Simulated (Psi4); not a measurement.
# C3H3NO (isoxazole) at wB97X-V/def2-SVP

Aim: the vertical singlet–triplet gap of C3H3NO (isoxazole) at wB97X-V/def2-SVP, from 2 runs. 

The results are computed with Psi4 1.11.

2 further runs of the same task are left out: 2 set aside as unsound or not needed.

**What was measured.**

NIST CCCBDB quotes, for the gas: dipole moment 2.9 D.

The results are compared with them further down.

## (1) The structure to begin with

The species is C3H3NO (8 atoms), meant as a singlet with charge 0. As SMILES, `c1cnoc1`. Geometry: relaxed at PBE0-D4/def2-TZVP.

Bond lengths: C1–C2 1.416 Å, C2–N3 1.302 Å, N3–O4 1.373 Å, C1–C5 1.352 Å, O4–C5 1.333 Å, C1–H6 1.076 Å, C2–H7 1.080 Å, C5–H8 1.079 Å. Some angles: C1–C2–N3 112.0°, C2–C1–C5 102.7°, C2–N3–O4 105.7°, N3–O4–C5 109.2°, C1–C5–O4 110.4°, C1–C2–H7 129.0°, N3–C2–H7 119.0°, C2–C1–H6 128.9°, C5–C1–H6 128.4°, C1–C5–H8 133.5°.

## (2) A single-point energy at wB97X-V/def2-SVP

Input file calc.inp:

```
memory 2.2 GB

molecule {
  0 1
  C
  C 1 R2
  N 2 R3 1 A3
  O 3 R4 2 A4 1 D4
  C 4 R5 3 A5 2 D5
  H 1 R6 5 A6 4 D6
  H 2 R7 3 A7 4 D7
  H 5 R8 4 A8 3 D8

  R2 = 1.415599
  R3 = 1.302313
  A3 = 112.0318
  R4 = 1.372508
  A4 = 105.67061
  D4 = -0.0
  R5 = 1.332664
  A5 = 109.19404
  D5 = -0.00106
  R6 = 1.076359
  A6 = 128.37659
  D6 = 179.9989
  R7 = 1.080288
  A7 = 118.99134
  D7 = 179.99823
  R8 = 1.078657
  A8 = 116.10387
  D8 = 179.99825
  units angstrom
  symmetry c1
  no_reorient
  no_com
}

set {
  basis                def2-SVP
  reference            rks
  puream               true
  e_convergence        1e-09
  d_convergence        1e-08
  scf_type             pk
  dft_radial_points    99
  dft_spherical_points 590
}

energy("wb97x-v")
```

Launch:

```sh
$ psi4 calc.inp calc.out -n 1
```

calc.out:

```text
[...]
  Running in c1 symmetry.
[...]
  Nuclear repulsion =  163.234955995261288
[...]
  Multiplicity = 1
[...]
  Nalpha       = 18
  Nbeta        = 18
[...]
    Number of basis functions: 85
[...]
   @RKS iter   1:  -245.68858974376306   -2.65975e-01   4.69245e-03 ADIIS/DIIS
[...]
   @RKS iter  13:  -245.77683247951688   -6.02540e-12   5.56589e-09 DIIS
[...]
    Orbital Energies [Eh]
    ---------------------
    Doubly Occupied:
       1A    -19.315353     2A    -14.467630     3A    -10.357325
       4A    -10.322924     5A    -10.298116     6A     -1.287277
       7A     -0.998493     8A     -0.930326     9A     -0.753284
      10A     -0.714834    11A     -0.670021    12A     -0.602374
      13A     -0.567225    14A     -0.532545    15A     -0.506043
      16A     -0.415337    17A     -0.412010    18A     -0.373380
[...]
  @RKS Final Energy:  -245.77683247951688
   => Energetics <=
    Nuclear Repulsion Energy =            163.2349559952612879
    One-Electron Energy =                -655.6719228415644238
    Two-Electron Energy =                 269.4471489881991602
    DFT Exchange-Correlation Energy =     -22.9282544795499454
    Empirical Dispersion Energy =           0.0000000000000000
    VV10 Nonlocal Energy =                  0.1412398581370008
    Total Energy =                       -245.7768324795168837
[...]
 Multipole Moments:
 ------------------------------------------------------------------------------------
     Multipole            Electronic (a.u.)      Nuclear  (a.u.)        Total (a.u.)
 ------------------------------------------------------------------------------------
 L = 1.  Multiply by 2.5417464519 to convert [e a0] to [Debye]
 Dipole X            :          0.0000004           -0.0000054           -0.0000050
 Dipole Y            :         -1.7929080            2.4897124            0.6968045
 Dipole Z            :          1.0784720           -1.9946542           -0.9161822
 Magnitude           :                                                    1.1510544
[...]
```

It took 3 min on 1 thread of AMD EPYC 7R43 (Zen 3), shared host; peak memory 1.3 GiB.

## (3) The triplet

Input file calc.py:

```python
import psi4

psi4.set_memory('2200 MB')
psi4.set_num_threads(1)
psi4.core.set_output_file('c3h3no.out', False)

geom = psi4.geometry("""
0 3
C     -0.448560     0.323920     0.550530
C      0.930390     0.004240     0.565420
N      1.319760    -0.531700    -0.555820
O      0.201800    -0.582400    -1.350410
C     -0.833500    -0.073710    -0.683040
H     -1.046700     0.771910     1.325180
H      1.652480     0.146850     1.356160
H     -1.775670    -0.059120    -1.208020
units angstrom
symmetry c1
no_reorient
no_com
""")

psi4.set_options({
    'basis': 'def2-SVP',
    'reference': 'uks',
    'puream': True,
    'e_convergence': 1e-09,
    'd_convergence': 1e-08,
    'scf_type': 'pk',
    'dft_radial_points': 99,
    'dft_spherical_points': 590,
    'maxiter': 100,
})

result = psi4.energy('WB97X-V')
print('E =', round(result, 9))
for k, v in sorted(psi4.core.scalar_variables().items()):
    print(f'{k:45s} {v:18.10f}')
```

Launch:

```sh
$ python calc.py
```

c3h3no.out:

```text
[...]
  Running in c1 symmetry.
[...]
  Nuclear repulsion =  163.234937886491196
[...]
  Multiplicity = 3
[...]
  Nalpha       = 19
  Nbeta        = 17
[...]
    Number of basis functions: 85
[...]
   @UKS iter   1:  -245.52378279560551   -1.01169e-01   4.36056e-03 ADIIS/DIIS
[...]
   @UKS iter  21:  -245.60600507279912    2.27374e-13   6.56076e-09 DIIS
[...]
   @S^2 Observed:                2.017785590E+00
[...]
    Orbital Energies [Eh]
    ---------------------
    Alpha Occupied:
       1A    -19.273557     2A    -14.477390     3A    -10.342324
       4A    -10.329535     5A    -10.316134     6A     -1.284055
       7A     -1.007190     8A     -0.952089     9A     -0.757060
      10A     -0.724216    11A     -0.673440    12A     -0.619773
      13A     -0.575535    14A     -0.537539    15A     -0.494242
      16A     -0.441563    17A     -0.432329    18A     -0.430127
      19A     -0.199652
    Alpha Virtual:
      20A      0.108949    21A      0.159773    22A      0.184151
      23A      0.198977    24A      0.240717    25A      0.274804
[...]
  @UKS Final Energy:  -245.60600507279912
   => Energetics <=
    Nuclear Repulsion Energy =            163.2349378864911955
    One-Electron Energy =                -655.5610630014979279
    Two-Electron Energy =                 269.5531835902176567
    DFT Exchange-Correlation Energy =     -22.9744571040558903
    Empirical Dispersion Energy =           0.0000000000000000
    VV10 Nonlocal Energy =                  0.1413935560458008
    Total Energy =                       -245.6060050727991495
[...]
 Multipole Moments:
 ------------------------------------------------------------------------------------
     Multipole            Electronic (a.u.)      Nuclear  (a.u.)        Total (a.u.)
 ------------------------------------------------------------------------------------
 L = 1.  Multiply by 2.5417464519 to convert [e a0] to [Debye]
 Dipole X            :        -15.1518366           14.3105369           -0.8412997
 Dipole Y            :         11.8487801          -11.3284546            0.5203255
 Dipole Z            :         20.8873672          -20.0750142            0.8123531
 Magnitude           :                                                    1.2800161
[...]
```

The script printed:

```text
E = -245.606005073
CURRENT ENERGY                                   -245.6060050728
CURRENT REFERENCE ENERGY                         -245.6060050728
DD SOLVATION ENERGY                                 0.0000000000
DFT FUNCTIONAL TOTAL ENERGY                      -245.6060050728
DFT TOTAL ENERGY                                 -245.6060050728
DFT VV10 ENERGY                                     0.1413935560
DFT XC ENERGY                                     -22.9744571041
GRID ELECTRONS ALPHA                               19.0000004530
GRID ELECTRONS BETA                                17.0000005016
GRID ELECTRONS TOTAL                               36.0000009546
NUCLEAR REPULSION ENERGY                          163.2349378865
ONE-ELECTRON ENERGY                              -655.5610630015
PCM POLARIZATION ENERGY                             0.0000000000
PE ENERGY                                           0.0000000000
SCF ITERATION ENERGY                             -245.6060050728
SCF ITERATIONS                                     21.0000000000
SCF TOTAL ENERGY                                 -245.6060050728
TWO-ELECTRON ENERGY                               269.5531835902
XC GRID RADIAL POINTS                              99.0000000000
XC GRID SPHERICAL POINTS                          590.0000000000
XC GRID TOTAL POINTS                           438355.0000000000
```

Run time: 4.7 min. Hardware: 1 thread of AMD EPYC 7R43 (Zen 3), shared host; peak memory 1.3 GiB.

## (4) Results

At wB97X-V/def2-SVP:

```
                                        quantity          value
                           singlet: total energy  -245.77683 Eh
                          singlet: dipole moment         2.93 D
                            singlet: HOMO energy      -10.16 eV
                            singlet: LUMO energy        1.98 eV
                          singlet: HOMO–LUMO gap       12.14 eV
                           triplet: total energy  -245.60601 Eh
                          triplet: dipole moment         3.25 D
     triplet: HOMO energy (highest over α and β)       -5.43 eV
      triplet: LUMO energy (lowest over α and β)       -2.65 eV
                                   triplet: ⟨S²⟩          2.018
vertical energy of the triplet above the singlet       4.648 eV
```

In words: At this shape the triplet lies 4.65 eV (107 kcal/mol) above the singlet. At wB97X-V/def2-SVP: The measured dipole moment is 2.90 D (NIST CCCBDB); the computed value is 0.03 D (0.9 %) too high.
